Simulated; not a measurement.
Results of r²SCAN (plane waves, PAW) for 1T (CdI2-type) SnS2.

Settings: plane-wave cutoff 560 eV, 12×12×6 k mesh (along the axes of the cell as run), Fermi–Dirac smearing 0.01 eV, scalar-relativistic PAW data made under PBE.

Cell (measured lattice):

```
SnS2
1.0
    3.64560     0.00000     0.00000
   -1.82280     3.15718     0.00000
    0.00000     0.00000     5.89340
Sn S
1 2
Cartesian
  0.00000   0.00000   0.00000
  0.00000   2.10479   1.47394
  1.82280   1.05239   4.41946
```

### Question
Estimate the band gap, smallest direct gap on the k points sampled and direct gap at Γ that the calculation returns.

### Answer

- band gap: 1.70 eV
- smallest direct gap on the k points sampled: 2.26 eV
- direct gap at Γ: 2.41 eV

Measured, for comparison: band gap 2.18 eV (temperature not stated, no zero-point or thermal correction, indirect; as tabulated in Gonzalez and Oleynik (2016), arXiv:1609.04381).

Note: cell and atoms aren't relaxed at this level (largest force component 0.12 eV/Å, pressure 1.3 GPa).

Spin–orbit coupling is not included.

Static lattice: no zero-point or thermal effects.

It cost very roughly 30 core-seconds of CPU time.
